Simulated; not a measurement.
# B2 (triplet): from Hartree-Fock to the top rungs, aug-cc-pVTZ

How much of the correlation energy of B2 (triplet) does each wave-function method recover here?

Method: aug-cc-pVTZ, core rule «outside noble gas», up to 2 orbitals frozen; program: unnamed code, Gaussian basis.

The runs, in order: UHF; CCSD(T) on ROHF; CCSD(T) on UHF; BCCD(T) on ROHF; CCSDT(Q) on ROHF; CCSDT(Q) on UHF; CASSCF and MRCISD+Q, 6 electrons in 8 orbitals; CASSCF and NEVPT4(SD), 6 electrons in 8 orbitals; CASSCF and NEVPT2, 6 electrons in 8 orbitals.

6 further runs of the same task are left out: 1 for a known fault of the program, 5 set aside as unsound or not needed.

**1. What is computed**

The geometry is a PBE0/def2-TZVPD stationary point (not a proven minimum) of the parent state, kept for this charge and spin.

2 atoms, charge 0, spin multiplicity 3.

Atoms are counted from 1 here; the program's logs count them from 0.

Bond lengths: B1–B2 1.622 Å.

In the tables R marks a restricted open-shell determinant and U an unrestricted one; 'valence' is the active space of 6 electrons in 8 orbitals; energies count from the table's Hartree-Fock row.

**2. UHF**

File in.yaml:

```yaml
crystal:
  periodic: [false, false, false]
  atoms:
    - {symbol: B, position_ang: [0.000000, 0.000000, 0.000000]}
    - {symbol: B, position_ang: [0.000000, 0.000000, 1.622200]}
basis:
  gaussian: {orbitals: aug-cc-pVTZ}
magnetization: {spin_polarized: true, initial_magnetization: 2}
hamiltonian: {xc: hf}
output: {orbitals: {seedname: orbitals}}
```

The run is started by

```console
$ dft run in.yaml --threads 1 --pin off --events-out ev --progress --plain --max-ram 4096MiB --backend cpu
```

Log:

```text
Functional definition: HF
  name "HF"
  cite "Fock, Z. Phys. 61, 126 (1930) doi:10.1007/BF01340294"
  parent pbe
  exchange = exact_x
  correlation = 0
552 factors; their error is unknown
mean field evaluation 1: about -1335.5367 eV, gradient 5.2e0 eV
mean field evaluation 2: about -1335.8220 eV, gradient 1.9e0 eV
mean field evaluation 4: about -1335.8726 eV, gradient 2.0e-1 eV
mean field evaluation 8: about -1335.8809 eV, gradient 1.1e-4 eV
mean field evaluation 16: about -1335.8809 eV, gradient 5.0e-4 eV
mean field evaluation 32: about -1337.3878 eV, gradient 1.7e-5 eV
mean field evaluation 64: about -1335.8809 eV, gradient 6.6e-4 eV
mean field evaluation 96: about -1336.3919 eV, gradient 5.5e0 eV
mean field evaluation 128: about -1336.2970 eV, gradient 2.1e0 eV
mean field evaluation 160: about -1336.5680 eV, gradient 2.4e-1 eV
mean field evaluation 192: about -1337.1611 eV, gradient 1.2e0 eV
mean field -1337.38777435 eV, -49.1480941935 hartree, gradient 2.5e-5 eV, S^2 2.897649; 12 other end points of the search recorded, 0 dependent functions left out
reference -1337.38777435 eV, -49.1480941935 hartree; 6, 4 occupied and 86, 88 virtual orbitals, 552 factors
Total energy: -1337.38777435 eV, -49.1480941935 hartree
```

It took 2.5 s on 1 thread of AMD EPYC 7R13, shared host.

From the report: ⟨S²⟩ of the determinant 2.898 (pure triplet: 2.00). The determinant is far from a pure spin state, so its energy mixes those of several spin states (harmless only where they are near-degenerate, as at dissociation).

**3. CCSD(T) on ROHF**

File in.yaml:

```yaml
crystal:
  periodic: [false, false, false]
  atoms:
    - {symbol: B, position_ang: [0.000000, 0.000000, 0.000000]}
    - {symbol: B, position_ang: [0.000000, 0.000000, 1.622200]}
basis:
  gaussian: {orbitals: aug-cc-pVTZ}
magnetization: {spin_polarized: false, initial_magnetization: 2}
correlation: {method: ccsd_t, electrons: outside_noble_gas}
```

The run is started by

```console
$ dft run in.yaml --threads 2 --pin off --events-out ev --progress --plain --max-ram 24576MiB --backend cuda --devices 0, --max-vram 18GiB
```

Log (excerpt; [...] marks lines left out):

```text
Functional definition: HF
  name "HF"
  cite "Fock, Z. Phys. 61, 126 (1930) doi:10.1007/BF01340294"
  parent pbe
[...]
550 factors; integrals over basis functions are off by at most 8.0e-4 eV
[...]
mean field -1336.39056309 eV, -49.1114473555 hartree, gradient 5.8e-6 eV, S^2 2.000000; 18 other end points of the search recorded, 0 dependent functions left out
[...]
determinant -1336.39056309 eV, -49.1114473555 hartree, with singles and doubles -1340.64732888 eV, -49.2678806130 hartree
determinant -1336.21746181 eV, -49.1050860007 hartree, with singles and doubles -1340.77207235 eV, -49.2724648510 hartree
determinant -1335.79203289 eV, -49.0894517764 hartree, with singles and doubles -1341.10567951 eV, -49.2847246879 hartree
determinant -1335.49909439 eV, -49.0786864849 hartree, with singles and doubles -1339.49086396 eV, -49.2253813111 hartree
[...]
determinant -1336.39056309 eV, -49.1114473555 hartree, with singles and doubles -1340.60860045 eV, -49.2664573693 hartree
determinant -1336.21746181 eV, -49.1050860007 hartree, with singles and doubles -1340.65250284 eV, -49.2680707526 hartree
determinant -1335.79203289 eV, -49.0894517764 hartree, with singles and doubles -1340.96910115 eV, -49.2797055257 hartree
unrestricted determinant -1337.38779247 eV, -49.1480948592 hartree, S^2 2.8976
2 core orbitals not correlated: weight in the atoms' cores, before any rotation towards them, 1.000 or more for the frozen orbitals, at most 0.000 for the correlated occupied ones
reference -1335.79203289 eV, -49.0894517764 hartree; 4, 2 occupied and 86, 88 virtual orbitals, 550 factors
second order -4.43396556 eV of doubles, -0.05051504 eV of singles
cycle   1  -5.17706763 eV  change    6.3e-7 eV  update   3.9e-6
perturbative correction -0.47569462 eV, -0.0174814550 hartree
Total energy: -1341.44479514 eV, -49.2971869575 hartree
```

Run time: 29 s. Hardware: 1 × H100 (card shared with other runs) with 2 threads of AMD EPYC 7R13, shared host; peak host memory 0.85 GiB.

From the report: correlation -5.6528 eV; T1 0.043; largest double amplitude 0.25.

**4. CCSD(T) on UHF**

in.yaml, as its differences from that of step 3:

```diff
@@ -7,3 +7,3 @@
   gaussian: {orbitals: aug-cc-pVTZ}
-magnetization: {spin_polarized: false, initial_magnetization: 2}
+magnetization: {spin_polarized: true, initial_magnetization: 2}
 correlation: {method: ccsd_t, electrons: outside_noble_gas}
```

Launched as before.

Log (excerpt; [...] marks lines left out):

```text
Functional definition: HF
  name "HF"
  cite "Fock, Z. Phys. 61, 126 (1930) doi:10.1007/BF01340294"
  parent pbe
[...]
550 factors; integrals over basis functions are off by at most 8.0e-4 eV
[...]
mean field -1337.38779247 eV, -49.1480948592 hartree, gradient 1.4e-6 eV, S^2 2.897649; 27 other end points of the search recorded, 0 dependent functions left out
determinant -1337.38779247 eV, -49.1480948592 hartree, with singles and doubles -1340.99466289 eV, -49.2806449023 hartree
determinant -1336.56688760 eV, -49.1179271618 hartree, with singles and doubles -1340.16896844 eV, -49.2503011911 hartree
determinant -1336.47766756 eV, -49.1146483857 hartree, with singles and doubles -1340.68087674 eV, -49.2691134741 hartree
determinant -1336.41092302 eV, -49.1121955693 hartree, with singles and doubles -1340.77613631 eV, -49.2726141986 hartree
[...]
determinant -1336.47766756 eV, -49.1146483857 hartree, with singles and doubles -1340.62587548 eV, -49.2670922152 hartree
determinant -1336.41092302 eV, -49.1121955693 hartree, with singles and doubles -1340.66290407 eV, -49.2684529908 hartree
determinant -1335.88093371 eV, -49.0927188213 hartree, with singles and doubles -1341.10409245 eV, -49.2846663645 hartree
2 core orbitals not correlated: weight in the atoms' cores, before any rotation towards them, 1.000 or more for the frozen orbitals, at most 0.000 for the correlated occupied ones
reference -1337.38779247 eV, -49.1480948592 hartree; 4, 2 occupied and 86, 88 virtual orbitals, 550 factors
second order -2.72166964 eV of doubles, -0.00000000 eV of singles
cycle   1  -3.61394345 eV  change    7.6e-7 eV  update   2.9e-6
[...]
cycle   4  -3.61393653 eV  change    1.8e-6 eV  update   8.0e-7
perturbative correction -0.29161104 eV, -0.0107165080 hartree
WARN: the results are in doubt because among natural orbitals full CI differs from the method by -0.136 eV
Total energy: -1341.29334004 eV, -49.2916210852 hartree
In doubt: among natural orbitals full CI differs from the method by -0.136 eV
```

It took 82 s on 1 × H100 (card shared with other runs) with 2 threads of AMD EPYC 7R13, shared host; peak host memory 0.86 GiB.

From the report: ⟨S²⟩ of the determinant 2.898 (pure triplet: 2.00); correlation -3.9055 eV; T1 0.078; largest double amplitude 0.07. The determinant is far from a pure spin state, so its energy mixes those of several spin states (harmless only where they are near-degenerate, as at dissociation). The program marks this result as in doubt; its last lines say why.

**5. BCCD(T) on ROHF**

File in.yaml:

```yaml
crystal:
  periodic: [false, false, false]
  atoms:
    - {symbol: B, position_ang: [0.000000, 0.000000, 0.000000]}
    - {symbol: B, position_ang: [0.000000, 0.000000, 1.622200]}
basis:
  gaussian: {orbitals: aug-cc-pVTZ}
magnetization: {spin_polarized: false, initial_magnetization: 2}
correlation: {method: bccd_t, electrons: outside_noble_gas}
```

Same command.

Log (excerpt; [...] marks lines left out):

```text
Functional definition: HF
  name "HF"
  cite "Fock, Z. Phys. 61, 126 (1930) doi:10.1007/BF01340294"
  parent pbe
[...]
550 factors; integrals over basis functions are off by at most 8.0e-4 eV
[...]
mean field -1336.39056309 eV, -49.1114473555 hartree, gradient 5.8e-6 eV, S^2 2.000000; 18 other end points of the search recorded, 0 dependent functions left out
[...]
determinant -1336.39056309 eV, -49.1114473555 hartree, with singles and doubles -1340.64732888 eV, -49.2678806130 hartree
determinant -1336.21746181 eV, -49.1050860007 hartree, with singles and doubles -1340.77207235 eV, -49.2724648510 hartree
determinant -1335.79203289 eV, -49.0894517764 hartree, with singles and doubles -1341.10567951 eV, -49.2847246879 hartree
determinant -1335.49909439 eV, -49.0786864849 hartree, with singles and doubles -1339.49086396 eV, -49.2253813111 hartree
[...]
determinant -1336.21746181 eV, -49.1050860007 hartree, with singles and doubles -1340.65250284 eV, -49.2680707526 hartree
determinant -1335.79203289 eV, -49.0894517764 hartree, with singles and doubles -1340.96910115 eV, -49.2797055257 hartree
unrestricted determinant -1337.38779247 eV, -49.1480948592 hartree, S^2 2.8976
2 core orbitals not correlated: weight in the atoms' cores, before any rotation towards them, 1.000 or more for the frozen orbitals, at most 0.000 for the correlated occupied ones
reference -1335.79203289 eV, -49.0894517764 hartree; 4, 2 occupied and 86, 88 virtual orbitals, 550 factors
second order -4.43396556 eV of doubles, -0.05051504 eV of singles
cycle   1  -5.10437985 eV  change    7.3e-2 eV  update   1.7e-2
[...]
cycle  11  -5.12653710 eV  change   -5.4e-7 eV  update   2.8e-6
perturbative correction -0.50704780 eV, -0.0186336630 hartree
WARN: the results are in doubt because among natural orbitals full CI differs from the method by -0.103 eV
Total energy: -1341.42561779 eV, -49.2964822029 hartree
In doubt: among natural orbitals full CI differs from the method by -0.103 eV
```

Run time: 41 s. Hardware: 1 × H100 (card shared with other runs) with 2 threads of AMD EPYC 7R13, shared host; peak host memory 0.85 GiB.

From the report: correlation -5.6336 eV; largest double amplitude 0.25. Mind the lines of doubt at the end of the log.

**6. CCSDT(Q) on ROHF**

in.yaml, as its differences from that of step 5:

```diff
@@ -8,2 +8,2 @@
 magnetization: {spin_polarized: false, initial_magnetization: 2}
-correlation: {method: bccd_t, electrons: outside_noble_gas}
+correlation: {method: ccsdt_q, electrons: outside_noble_gas}
```

Launched as before.

Log (excerpt; [...] marks lines left out):

```text
Functional definition: HF
  name "HF"
  cite "Fock, Z. Phys. 61, 126 (1930) doi:10.1007/BF01340294"
  parent pbe
[...]
1019 factors; integrals over basis functions are off by at most 1.7e-7 eV
[...]
mean field -1336.39056438 eV, -49.1114474029 hartree, gradient 4.8e-6 eV, S^2 2.000000; 18 other end points of the search recorded, 0 dependent functions left out
[...]
determinant -1336.39056438 eV, -49.1114474029 hartree, with singles and doubles -1340.64733714 eV, -49.2678809165 hartree
determinant -1336.21746348 eV, -49.1050860623 hartree, with singles and doubles -1340.77208550 eV, -49.2724653342 hartree
determinant -1335.79203477 eV, -49.0894518454 hartree, with singles and doubles -1341.10569169 eV, -49.2847251354 hartree
determinant -1335.49909592 eV, -49.0786865413 hartree, with singles and doubles -1339.49087126 eV, -49.2253815794 hartree
[...]
determinant -1336.39056438 eV, -49.1114474029 hartree, with singles and doubles -1340.60859835 eV, -49.2664572922 hartree
determinant -1336.21746348 eV, -49.1050860623 hartree, with singles and doubles -1340.65250265 eV, -49.2680707455 hartree
determinant -1335.79203477 eV, -49.0894518454 hartree, with singles and doubles -1340.96910040 eV, -49.2797054983 hartree
unrestricted determinant -1337.38779424 eV, -49.1480949243 hartree, S^2 2.8976
2 core orbitals not correlated: weight in the atoms' cores, before any rotation towards them, 1.000 or more for the frozen orbitals, at most 0.000 for the correlated occupied ones
reference -1335.79203477 eV, -49.0894518454 hartree; 4, 2 occupied and 86, 88 virtual orbitals, 1019 factors
second order -4.43397598 eV of doubles, -0.05051501 eV of singles
cycle   1  -4.74694385 eV  change   -2.6e-1 eV  update   1.3e-1
[...]
cycle  18  -5.69025068 eV  change    1.5e-7 eV  update   5.6e-7
perturbative correction -0.04760152 eV, -0.0017493235 hartree
Total energy: -1341.52988697 eV, -49.3003140245 hartree
```

Wall time 44 s (1 × H100 (card shared with other runs) with 2 threads of AMD EPYC 7R13, shared host); peak host memory 0.88 GiB.

From the report: correlation -5.7379 eV; T1 0.042; largest double amplitude 0.30.

[end of part 1 of 2]
